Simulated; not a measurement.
# CHB (singlet): the correlation ladder at distance C2–H3 = 1.324 Å, cc-pVDZ, part 2 of 2

Gaussian basis; cc-pVDZ, core rule «outside noble gas», up to 2 orbitals frozen. Earlier steps stand in the parts before.

## Step 11: CASSCF and MRCISD+Q, 8 electrons in 9 orbitals

Input file in.yaml:

```yaml
crystal:
  periodic: [false, false, false]
  atoms:
    - {symbol: B, position_ang: [0.000000, 0.078238, 0.791687]}
    - {symbol: C, position_ang: [0.000000, -0.127139, -0.575932]}
    - {symbol: H, position_ang: [0.000000, 0.675835, -1.628647]}
basis:
  gaussian: {orbitals: cc-pVDZ}
correlation: {method: fic_mrcisd_q, electrons: outside_noble_gas, active_space: {window: {electrons: 8, orbitals: 9}, shells: [{species: B, l: s, shell: 2}, {species: B, l: p, shell: 2}, {species: C, l: s, shell: 2}, {species: C, l: p, shell: 2}, {species: H, l: s, shell: 1}]}}
```

Started as:

```
$ dft run in.yaml --threads 1 --pin off --events-out ev --progress --plain --max-ram 2393MiB
```

Output, cut to the lines that bear on the results:

```text
Functional definition: HF
  name "HF"
  cite "Fock, Z. Phys. 61, 126 (1930) doi:10.1007/BF01340294"
  parent pbe
[...]
593 factors; integrals over basis functions are off by at most 2.1e-7 eV
[...]
mean field -1709.89872608 eV, -62.8376191724 hartree, gradient 6.3e-6 eV, S^2 0.000000; 10 other end points of the search recorded, 0 dependent functions left out; unrestricted orbitals would lower it
reference -1709.89872608 eV, -62.8376191724 hartree; 6, 6 occupied and 27, 27 virtual orbitals, 593 factors
state -1714.68837339 eV, -63.0136354646 hartree
contracted CI cycle   1: correlation 0.00000000 eV, 0.0000000000 hartree, residual 1.29e1 eV
contracted CI cycle   2: correlation -2.41223346 eV, -0.0886479445 hartree, residual 2.47e0 eV
contracted CI cycle   3: correlation -2.49564231 eV, -0.0917131633 hartree, residual 4.88e-1 eV
contracted CI cycle   4: correlation -2.49912887 eV, -0.0918412919 hartree, residual 1.20e-1 eV
contracted CI cycle   5: correlation -2.49933005 eV, -0.0918486852 hartree, residual 3.06e-2 eV
contracted CI cycle   6: correlation -2.49934282 eV, -0.0918491544 hartree, residual 7.56e-3 eV
contracted CI cycle   7: correlation -2.49934361 eV, -0.0918491834 hartree, residual 2.00e-3 eV
contracted CI cycle   8: correlation -2.49934366 eV, -0.0918491855 hartree, residual 5.43e-4 eV
state -1714.68837339 eV, -63.0136354646 hartree; corrected -1717.29626591 eV, -63.1094737469 hartree
Total energy: -1717.29626591 eV, -63.1094737469 hartree
Checks for a lower state left out: starts, orbital_swaps
```

Run time: 3.9 s. Hardware: 1 thread of Intel Xeon 6975P-C, shared host; peak memory 0.34 GiB.

From the report: 8,036 determinants; active occupations 1.98, 1.95, 1.90, 1.51, 0.48, 0.10, 0.05, 0.02, 0.01.

## Step 12: CASSCF and MRCISD+Q(relaxed), 8 electrons in 9 orbitals

Input file in.yaml:

```yaml
crystal:
  periodic: [false, false, false]
  atoms:
    - {symbol: B, position_ang: [0.000000, 0.078238, 0.791687]}
    - {symbol: C, position_ang: [0.000000, -0.127139, -0.575932]}
    - {symbol: H, position_ang: [0.000000, 0.675835, -1.628647]}
basis:
  gaussian: {orbitals: cc-pVDZ}
correlation: {method: fic_mrcisd_q_relaxed, electrons: outside_noble_gas, active_space: {window: {electrons: 8, orbitals: 9}, shells: [{species: B, l: s, shell: 2}, {species: B, l: p, shell: 2}, {species: C, l: s, shell: 2}, {species: C, l: p, shell: 2}, {species: H, l: s, shell: 1}]}}
```

The command is unchanged.

Output, cut to the lines that bear on the results:

```text
Functional definition: HF
  name "HF"
  cite "Fock, Z. Phys. 61, 126 (1930) doi:10.1007/BF01340294"
  parent pbe
[...]
593 factors; integrals over basis functions are off by at most 2.1e-7 eV
[...]
mean field -1709.89872608 eV, -62.8376191724 hartree, gradient 6.3e-6 eV, S^2 0.000000; 10 other end points of the search recorded, 0 dependent functions left out; unrestricted orbitals would lower it
reference -1709.89872608 eV, -62.8376191724 hartree; 6, 6 occupied and 27, 27 virtual orbitals, 593 factors
state -1714.68837339 eV, -63.0136354646 hartree
contracted CI cycle   1: correlation 0.00000000 eV, 0.0000000000 hartree, residual 1.29e1 eV
contracted CI cycle   2: correlation -2.41223346 eV, -0.0886479445 hartree, residual 2.67e0 eV
contracted CI cycle   3: correlation -2.51217980 eV, -0.0923209048 hartree, residual 8.61e-1 eV
[...]
contracted CI cycle   8: correlation -2.52718950 eV, -0.0928725012 hartree, residual 5.51e-2 eV
contracted CI cycle   9: correlation -2.52724188 eV, -0.0928744260 hartree, residual 3.23e-2 eV
contracted CI cycle  10: correlation -2.52725962 eV, -0.0928750781 hartree, residual 1.79e-2 eV
contracted CI cycle  11: correlation -2.52726543 eV, -0.0928752917 hartree, residual 1.10e-2 eV
contracted CI cycle  12: correlation -2.52726746 eV, -0.0928753661 hartree, residual 6.22e-3 eV
contracted CI cycle  13: correlation -2.52726816 eV, -0.0928753919 hartree, residual 3.54e-3 eV
contracted CI cycle  14: correlation -2.52726839 eV, -0.0928754002 hartree, residual 2.45e-3 eV
contracted CI cycle  15: correlation -2.52726851 eV, -0.0928754046 hartree, residual 1.72e-3 eV
contracted CI cycle  16: correlation -2.52726857 eV, -0.0928754069 hartree, residual 1.18e-3 eV
state -1714.68837339 eV, -63.0136354646 hartree; corrected -1717.32833329 eV, -63.1106522013 hartree
Total energy: -1717.32833329 eV, -63.1106522013 hartree
Checks for a lower state left out: starts, orbital_swaps
```

Run time: 5.5 s. Hardware: 1 thread of Intel Xeon 6975P-C, shared host; peak memory 0.35 GiB.

From the report: 8,036 determinants; active occupations 1.98, 1.95, 1.90, 1.51, 0.48, 0.10, 0.05, 0.02, 0.01.

## Step 13: CASSCF and NEVPT2, 8 electrons in 9 orbitals

Input file in.yaml:

```yaml
crystal:
  periodic: [false, false, false]
  atoms:
    - {symbol: B, position_ang: [0.000000, 0.078238, 0.791687]}
    - {symbol: C, position_ang: [0.000000, -0.127139, -0.575932]}
    - {symbol: H, position_ang: [0.000000, 0.675835, -1.628647]}
basis:
  gaussian: {orbitals: cc-pVDZ}
correlation: {method: sc_nevpt2, electrons: outside_noble_gas, active_space: {window: {electrons: 8, orbitals: 9}, shells: [{species: B, l: s, shell: 2}, {species: B, l: p, shell: 2}, {species: C, l: s, shell: 2}, {species: C, l: p, shell: 2}, {species: H, l: s, shell: 1}]}}
```

Launched as before.

Output, cut to the lines that bear on the results:

```text
Functional definition: HF
  name "HF"
  cite "Fock, Z. Phys. 61, 126 (1930) doi:10.1007/BF01340294"
  parent pbe
[...]
593 factors; integrals over basis functions are off by at most 2.1e-7 eV
[...]
mean field -1709.89872608 eV, -62.8376191724 hartree, gradient 6.3e-6 eV, S^2 0.000000; 10 other end points of the search recorded, 0 dependent functions left out; unrestricted orbitals would lower it
reference -1709.89872608 eV, -62.8376191724 hartree; 6, 6 occupied and 27, 27 virtual orbitals, 593 factors
state -1714.68837339 eV, -63.0136354646 hartree
state -1714.68837339 eV, -63.0136354646 hartree; corrected -1716.71139202 eV, -63.0879800278 hartree
Total energy: -1716.71139202 eV, -63.0879800278 hartree
Checks for a lower state left out: starts, orbital_swaps
```

Run time: 2.4 s. Hardware: 1 thread of Intel Xeon 6975P-C, shared host.

From the report: 8,036 determinants; active occupations 1.98, 1.95, 1.90, 1.51, 0.48, 0.10, 0.05, 0.02, 0.01.

## Step 14: How many determinants matter

Natural occupations of the CASSCF valence state about the gap (report; correlated orbitals 1 to 9): 1.976, 1.951, 1.899, 1.511, 0.480, 0.102, 0.047, 0.020, 0.013. The count of effectively unpaired electrons, Σ n²(2 − n)², is 1.17; a single determinant of this spin has 0.

## Step 15: All levels against the top one

No level here is safe as a reference; RCCSDT(Q) serves as a yardstick only. Rows without a time come out of other runs: HF, MP2 and CCSD of CCSD(T), CCSDT of CCSDT(Q), CASSCF and MRCISD of the multireference runs.

Differences are taken before rounding.

```csv
method,energy from the lowest RHF (meV),from RCCSDT(Q) (meV),time
RHF,0.0,+7437.8,
UHF,-2284.6,+5153.2,0.42 s
RMP2,-5576.5,+1861.3,
UMP2,-6035.8,+1402.0,
CISD,-5837.7,+1600.1,0.39 s
RCCSD,-6790.0,+647.7,
UCCSD,-7172.3,+265.5,
RCCSD(T),-7406.3,+31.5,1.1 s
UCCSD(T),-7410.3,+27.5,2.4 s
BCCD(T),-7338.3,+99.5,1.3 s
RCCSDT,-7365.7,+72.1,
UCCSDT,-7603.3,-165.6,
RCCSDT(Q),-7437.8,0,2.4 s
UCCSDT(Q),-7693.5,-255.7,11 s
CASSCF pair,-1837.6,+5600.2,
NEVPT2 pair,-6353.2,+1084.6,0.51 s
MRCISD pair,-6770.5,+667.3,
MRCISD+Q pair,-7332.7,+105.1,0.78 s
CASSCF valence,-4789.7,+2648.1,
NEVPT2 valence,-6812.7,+625.1,2.4 s
MRCISD valence,-7289.0,+148.8,
MRCISD+Q valence,-7397.5,+40.2,3.9 s
MRCISD+Q(relaxed) valence,-7429.6,+8.2,5.5 s
```

Among the levels timed on like hardware and quicker than the yardstick, those that no quicker one beats, quickest first: CISD (0.39 s, +1600.1 meV); NEVPT2 pair (0.51 s, +1084.6 meV); MRCISD+Q pair (0.78 s, +105.1 meV); RCCSD(T) (1.1 s, +31.5 meV).

The program flags UCCSD(T), UCCSDT(Q) as in doubt (see the logs), so those rows may rest on another solution; read them beside their warnings.

## Step 16: What came out

The summary covers parts 1 to 2.

```
                      quantity        value
RCCSDT(Q) below the RHF energy   -7.4378 eV
           RMP2 from RCCSDT(Q)  +1861.3 meV
           UMP2 from RCCSDT(Q)  +1402.0 meV
          RCCSD from RCCSDT(Q)   +647.7 meV
       RCCSD(T) from RCCSDT(Q)    +31.5 meV
       UCCSD(T) from RCCSDT(Q)    +27.5 meV
      UCCSDT(Q) from RCCSDT(Q)   -255.7 meV
    NEVPT2 pair from RCCSDT(Q)  +1084.6 meV
  MRCISD+Q pair from RCCSDT(Q)   +105.1 meV
 NEVPT2 valence from RCCSDT(Q)   +625.1 meV
                 T1 diagnostic        0.101
effectively unpaired electrons         1.17
```

**Reading.** RCCSD(T) lands +31.5 meV from the yardstick (0.4 % of the correlation energy). The occupations show strong static correlation (1.2 unpaired electrons where one determinant has 0). Coupled cluster took another determinant than the lowest Hartree-Fock one. Warnings: restricted reference is unstable; spin contamination; coupled cluster took another determinant than the lowest; large T1 diagnostic.
